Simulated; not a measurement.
# SiNCl (singlet): correlated methods under varied settings

Aim: run SiNCl (singlet) at one geometry under a spread of methods and options, and see what each costs and gives.

Program: an electronic-structure code, Gaussian basis. Level of theory: the settings change from run to run. These are calculated values, not measurements.

16 further runs of the same task are left out: 6 that didn't finish, 10 set aside as unsound or not needed.

## (1) The geometry

The geometry is a PBE0/def2-TZVP stationary point (not a proven minimum).

3 atoms, charge 0, spin multiplicity 1.

Atoms are counted from 1 here; the program's logs count them from 0.

Bond lengths: Cl1–Si2 2.010 Å, Si2–N3 1.558 Å. Angles: Cl1–Si2–N3 180.0°.

Geometry (Å):

```mol
ClNSi
  3D, bonds by distance, orders not assigned

  3  2  0  0  0  0  0  0  0  0999 V2000
    0.0000    0.0000    1.8590 Cl  0  0
    0.0000    0.0000   -0.1505 Si  0  0
    0.0000    0.0000   -1.7085 N   0  0
  1  2  8  0
  2  3  8  0
M  END
```

## (2) CCSD on RHF/cc-pVDZ

in.yaml

```yaml
crystal:
  periodic: [false, false, false]
  atoms:
    - {symbol: Cl, position_ang: [0.000000, 0.000000, 1.859000]}
    - {symbol: Si, position_ang: [0.000000, 0.000000, -0.150500]}
    - {symbol: N, position_ang: [0.000000, 0.000000, -1.708500]}
basis:
  gaussian: {orbitals: cc-pVDZ}
magnetization: {spin_polarized: false}
correlation: {method: ccsd, electrons: outside_noble_gas}
accuracy: high
output: {forces: true}
```

Started as:

```console
dft run in.yaml --threads 1 --pin off --events-out ev --progress --plain --max-ram 2393MiB
```

Output:

```text
Functional definition: HF
  name "HF"
  cite "Fock, Z. Phys. 61, 126 (1930) doi:10.1007/BF01340294"
  parent pbe
  exchange = exact_x
  correlation = 0
1005 factors; integrals over basis functions are off by at most 3.4e-9 eV
mean field evaluation 1: about -21838.0353 eV, gradient 4.7e1 eV
mean field evaluation 2: about -21838.2706 eV, gradient 4.8e1 eV
mean field evaluation 4: about -21844.2471 eV, gradient 3.9e0 eV
mean field evaluation 8: about -21844.3506 eV, gradient 6.5e-1 eV
mean field evaluation 16: about -21844.3608 eV, gradient 2.6e-8 eV
mean field evaluation 32: about -21838.5200 eV, gradient 7.8e-1 eV
mean field evaluation 64: about -21838.3819 eV, gradient 5.6e0 eV
mean field -21844.36077182 eV, -802.7654517247 hartree, gradient 7.3e-8 eV, S^2 0.000000; 2 other end points of the search recorded, 0 dependent functions left out; unrestricted orbitals would lower it
11 core orbitals not correlated: weight in the atoms' cores, before any rotation towards them, 1.000 or more for the frozen orbitals, at most 0.000 for the correlated occupied ones
reference -21844.36077182 eV, -802.7654517247 hartree; 8, 8 occupied and 31, 31 virtual orbitals, 1005 factors
second order -11.69947889 eV of doubles, -0.00000000 eV of singles
cycle   1  -10.85918699 eV  change    8.4e-1 eV  update   1.9e-1
cycle   2  -11.48644838 eV  change   -6.3e-1 eV  update   9.7e-2
cycle   3  -11.66369829 eV  change   -1.8e-1 eV  update   3.5e-2
cycle   4  -11.67405715 eV  change   -1.0e-2 eV  update   1.2e-2
cycle   5  -11.68533515 eV  change   -1.1e-2 eV  update   4.5e-3
cycle   6  -11.68860339 eV  change   -3.3e-3 eV  update   1.5e-3
cycle   7  -11.68782081 eV  change    7.8e-4 eV  update   7.8e-4
cycle   8  -11.68891517 eV  change   -1.1e-3 eV  update   3.1e-4
cycle   9  -11.68877263 eV  change    1.4e-4 eV  update   1.5e-4
cycle  10  -11.68849298 eV  change    2.8e-4 eV  update   5.1e-5
cycle  11  -11.68848216 eV  change    1.1e-5 eV  update   1.7e-5
cycle  12  -11.68848140 eV  change    7.6e-7 eV  update   5.3e-6
cycle  13  -11.68847627 eV  change    5.1e-6 eV  update   1.7e-6
cycle  14  -11.68847780 eV  change   -1.5e-6 eV  update   5.1e-7
cycle  15  -11.68847802 eV  change   -2.2e-7 eV  update   1.4e-7
cycle  16  -11.68847817 eV  change   -1.4e-7 eV  update   8.3e-8
cycle  17  -11.68847820 eV  change   -3.3e-8 eV  update   3.3e-8
cycle  18  -11.68847788 eV  change    3.2e-7 eV  update   2.1e-7
cycle  19  -11.68847807 eV  change   -2.0e-7 eV  update   9.3e-8
cycle  20  -11.68847792 eV  change    1.6e-7 eV  update   4.3e-8
cycle  21  -11.68847789 eV  change    2.6e-8 eV  update   1.5e-8
cycle  22  -11.68847789 eV  change    4.0e-9 eV  update   4.8e-9
cycle  23  -11.68847788 eV  change    3.1e-9 eV  update   2.0e-9
cycle  24  -11.68847788 eV  change   9.0e-10 eV  update  7.4e-10
WARN: the results are in doubt because among natural orbitals full CI differs from the method by -0.142 eV
the calculation of the forces begins
Total energy: -21856.04924970 eV, -803.1949953641 hartree
Atom 0 at     0.000000     0.000000     1.859000 Å, force     0.000000    -0.000000     0.864837 eV/Å
Atom 1 at     0.000000     0.000000    -0.150500 Å, force    -0.000000     0.000000     0.929590 eV/Å
Atom 2 at     0.000000     0.000000    -1.708500 Å, force    -0.000000    -0.000000    -1.794426 eV/Å
Dipole moment:    -0.000000    -0.000000     0.698372 e Å
In doubt: among natural orbitals full CI differs from the method by -0.142 eV
```

Run time: 9.5 s. Hardware: 1 thread of Intel Xeon at 2.50GHz, shared host.

From the report: correlation -11.6885 eV; T1 0.028; largest double amplitude 0.10. Mind the lines of doubt at the end of the log.

## (3) HF/6-31G

in.yaml: that of step 2 with these lines changed.

```diff
@@ -7,6 +7,6 @@
 basis:
-  gaussian: {orbitals: cc-pVDZ}
+  gaussian: {orbitals: 6-31G}
 magnetization: {spin_polarized: false}
-correlation: {method: ccsd, electrons: outside_noble_gas}
-accuracy: high
-output: {forces: true}
+hamiltonian: {xc: hf}
+scf: {lower_state_search: full}
+output: {orbitals: {seedname: orbitals}}
```

Same command.

Output:

```text
Functional definition: HF
  name "HF"
  cite "Fock, Z. Phys. 61, 126 (1930) doi:10.1007/BF01340294"
  parent pbe
  exchange = exact_x
  correlation = 0
413 factors; integrals over basis functions are off by at most 7.3e-5 eV
mean field evaluation 1: about -21833.8854 eV, gradient 4.8e1 eV
mean field evaluation 2: about -21833.9612 eV, gradient 4.8e1 eV
mean field evaluation 4: about -21840.5144 eV, gradient 3.3e0 eV
mean field evaluation 8: about -21840.5983 eV, gradient 3.9e-1 eV
mean field evaluation 16: about -21833.8059 eV, gradient 1.3e1 eV
mean field -21840.60272487 eV, -802.6273460468 hartree, gradient 3.3e-5 eV, S^2 0.000000; 0 other end points of the search recorded, 0 dependent functions left out
reference -21840.60272487 eV, -802.6273460468 hartree; 19, 19 occupied and 16, 16 virtual orbitals, 413 factors
Total energy: -21840.60272487 eV, -802.6273460468 hartree
```

Run time: 0.48 s. Hardware: 1 thread of Intel Xeon at 2.50GHz, shared host.

## (4) MP2 on UHF/cc-pVDZ

in.yaml

```yaml
crystal:
  periodic: [false, false, false]
  atoms:
    - {symbol: Cl, position_ang: [0.000000, 0.000000, 1.859000]}
    - {symbol: Si, position_ang: [0.000000, 0.000000, -0.150500]}
    - {symbol: N, position_ang: [0.000000, 0.000000, -1.708500]}
basis:
  gaussian: {orbitals: cc-pVDZ}
magnetization: {spin_polarized: true, initial_magnetization: 0}
correlation: {method: mp2, electrons: outside_noble_gas}
accuracy: high
scf: {lower_state_search: off}
```

Launched as before.

Output:

```text
Functional definition: HF
  name "HF"
  cite "Fock, Z. Phys. 61, 126 (1930) doi:10.1007/BF01340294"
  parent pbe
  exchange = exact_x
  correlation = 0
these checks for a lower state are left out or cut short: stability, starts, cluster_reference, orbital_swaps, neighbouring_geometries, increment
1005 factors; integrals over basis functions are off by at most 3.4e-9 eV
mean field evaluation 1: about -21838.3840 eV, gradient 3.3e1 eV
mean field evaluation 2: about -21838.3969 eV, gradient 3.3e1 eV
mean field evaluation 4: about -21844.2701 eV, gradient 2.6e0 eV
mean field evaluation 8: about -21844.3572 eV, gradient 2.5e-1 eV
mean field evaluation 16: about -21844.3608 eV, gradient 8.1e-4 eV
mean field -21844.36077182 eV, -802.7654517247 hartree, gradient 5.4e-8 eV, S^2 0.000000; 0 other end points of the search recorded, 0 dependent functions left out
11 core orbitals not correlated: weight in the atoms' cores, before any rotation towards them, 1.000 or more for the frozen orbitals, at most 0.000 for the correlated occupied ones
reference -21844.36077182 eV, -802.7654517247 hartree; 8, 8 occupied and 31, 31 virtual orbitals, 1005 factors
second order -11.69947889 eV of doubles, -0.00000000 eV of singles
Total energy: -21856.06025071 eV, -803.1953996437 hartree
Checks for a lower state left out: stability, starts, cluster_reference, orbital_swaps, neighbouring_geometries, increment
```

It took 2.1 s on 1 thread of Intel Xeon at 2.50GHz, shared host.

From the report: ⟨S²⟩ of the determinant 0.000 (pure singlet: 0.00).

## (5) MP2 on UHF/cc-pVDZ

in.yaml: that of step 4 with these lines changed.

```diff
@@ -9,4 +9,2 @@
 magnetization: {spin_polarized: true, initial_magnetization: 0}
-correlation: {method: mp2, electrons: outside_noble_gas}
-accuracy: high
-scf: {lower_state_search: off}
+correlation: {method: mp2, electrons: all}
```

The command is unchanged.

Output:

```text
Functional definition: HF
  name "HF"
  cite "Fock, Z. Phys. 61, 126 (1930) doi:10.1007/BF01340294"
  parent pbe
  exchange = exact_x
  correlation = 0
515 factors; integrals over basis functions are off by at most 7.1e-4 eV
mean field evaluation 1: about -21838.3972 eV, gradient 3.3e1 eV
mean field evaluation 2: about -21838.4020 eV, gradient 3.3e1 eV
mean field evaluation 4: about -21844.2720 eV, gradient 2.6e0 eV
mean field evaluation 8: about -21844.3572 eV, gradient 2.5e-1 eV
mean field evaluation 16: about -21844.4077 eV, gradient 7.3e-1 eV
mean field evaluation 32: about -21844.8015 eV, gradient 4.4e-1 eV
mean field evaluation 64: about -21842.8870 eV, gradient 8.6e0 eV
mean field evaluation 96: about -21844.3439 eV, gradient 4.4e-1 eV
mean field -21844.82283476 eV, -802.7824322245 hartree, gradient 3.4e-6 eV, S^2 0.983256; 9 other end points of the search recorded, 0 dependent functions left out
reference -21844.82283476 eV, -802.7824322245 hartree; 19, 19 occupied and 31, 31 virtual orbitals, 515 factors
second order -9.94060503 eV of doubles, -0.00000000 eV of singles
Total energy: -21854.76343979 eV, -803.1477427214 hartree
```

Wall time 6 s (1 thread of Intel Xeon at 2.50GHz, shared host).

From the report: ⟨S²⟩ of the determinant 0.983 (pure singlet: 0.00). The determinant is far from a pure spin state, so its energy mixes those of several spin states (harmless only where they are near-degenerate, as at dissociation).

## (6) BCCD(T)/STO-3G

in.yaml: that of step 5 with these lines changed.

```diff
@@ -7,4 +7,6 @@
 basis:
-  gaussian: {orbitals: cc-pVDZ}
+  gaussian: {orbitals: STO-3G}
 magnetization: {spin_polarized: true, initial_magnetization: 0}
-correlation: {method: mp2, electrons: all}
+hamiltonian: {xc: {name: B3LYP}}
+correlation: {method: bccd_t, electrons: outside_noble_gas}
+output: {forces: true}
```

The command is unchanged.

Output:

```text
Functional definition: B3LYP
  name "B3LYP"
  cite "Stephens, Devlin, Chabalowski & Frisch, J. Phys. Chem. 98, 11623 (1994) doi:10.1021/j100096a001"
  cite "Becke, Phys. Rev. A 38, 3098 (1988) doi:10.1103/PhysRevA.38.3098"
  cite "Lee, Yang & Parr, Phys. Rev. B 37, 785 (1988) doi:10.1103/PhysRevB.37.785"
  cite "Vosko, Wilk & Nusair, Can. J. Phys. 58, 1200 (1980) doi:10.1139/p80-159"
  parameter a0 = 0.2
  parameter ax = 0.72
  parameter ac = 0.81
  exchange = (1 - a0 - ax)*slater_x + ax*b88_x + a0*exact_x
  correlation = (1 - ac)*vwn_rpa_c + ac*lyp_c
254 factors; integrals over basis functions are off by at most 3.4e-5 eV
mean field evaluation 1: about -21625.9654 eV, gradient 4.2e1 eV
mean field evaluation 2: about -21625.9597 eV, gradient 4.2e1 eV
mean field evaluation 4: about -21637.4153 eV, gradient 1.8e1 eV
mean field evaluation 8: about -21639.7306 eV, gradient 1.1e0 eV
mean field evaluation 16: about -21639.7370 eV, gradient 3.6e-7 eV
mean field evaluation 32: about -21607.6541 eV, gradient 2.8e1 eV
mean field -21639.73696916 eV, -795.2456656760 hartree, gradient 3.6e-7 eV, S^2 0.000000; 2 other end points of the search recorded, 0 dependent functions left out
11 core orbitals not correlated: weight in the atoms' cores, before any rotation towards them, 0.999 or more for the frozen orbitals, at most 0.000 for the correlated occupied ones
reference -21599.44573224 eV, -793.7649900296 hartree; 8, 8 occupied and 4, 4 virtual orbitals, 254 factors
second order -6.27757040 eV of doubles, -0.24895988 eV of singles
cycle   1  -3.75010768 eV  change     2.7e0 eV  update   2.7e-1
cycle   2  -5.15416636 eV  change    -1.4e0 eV  update   2.7e-1
cycle   3  -5.34692379 eV  change   -1.9e-1 eV  update   4.4e-2
cycle   4  -5.41303239 eV  change   -6.6e-2 eV  update   2.2e-2
cycle   5  -5.46704036 eV  change   -5.4e-2 eV  update   9.9e-3
cycle   6  -5.47653943 eV  change   -9.5e-3 eV  update   2.4e-3
cycle   7  -5.47108813 eV  change    5.5e-3 eV  update   1.3e-3
cycle   8  -5.47154958 eV  change   -4.6e-4 eV  update   3.5e-4
cycle   9  -5.47260200 eV  change   -1.1e-3 eV  update   2.1e-4
cycle  10  -5.47235191 eV  change    2.5e-4 eV  update   5.9e-5
cycle  11  -5.47235421 eV  change   -2.3e-6 eV  update   1.4e-5
cycle  12  -5.47234553 eV  change    8.7e-6 eV  update   5.3e-6
cycle  13  -5.47234736 eV  change   -1.8e-6 eV  update   1.9e-6
cycle  14  -5.47234527 eV  change    2.1e-6 eV  update   5.8e-7
perturbative correction -0.33866352 eV, -0.0124456548 hartree
WARN: the results are in doubt because among natural orbitals full CI differs from the method by -0.090 eV
the calculation of the forces begins
Total energy: -21605.25674103 eV, -793.9785406639 hartree
Atom 0 at     0.000000     0.000000     1.859000 Å, force    -0.000000    -0.000000     2.668093 eV/Å
Atom 1 at     0.000000     0.000000    -0.150500 Å, force    -0.000000     0.000000    -0.859013 eV/Å
Atom 2 at     0.000000     0.000000    -1.708500 Å, force    -0.000000     0.000000    -1.809080 eV/Å
Dipole moment:     0.000000    -0.000000     0.022281 e Å
In doubt: among natural orbitals full CI differs from the method by -0.090 eV
```

It took 3.8 s on 1 thread of Intel Xeon at 2.50GHz, shared host.

From the report: ⟨S²⟩ of the determinant 0.000 (pure singlet: 0.00); correlation -5.8110 eV; largest double amplitude 0.16. Mind the lines of doubt at the end of the log.

(Part 1 of 2 ends here.)
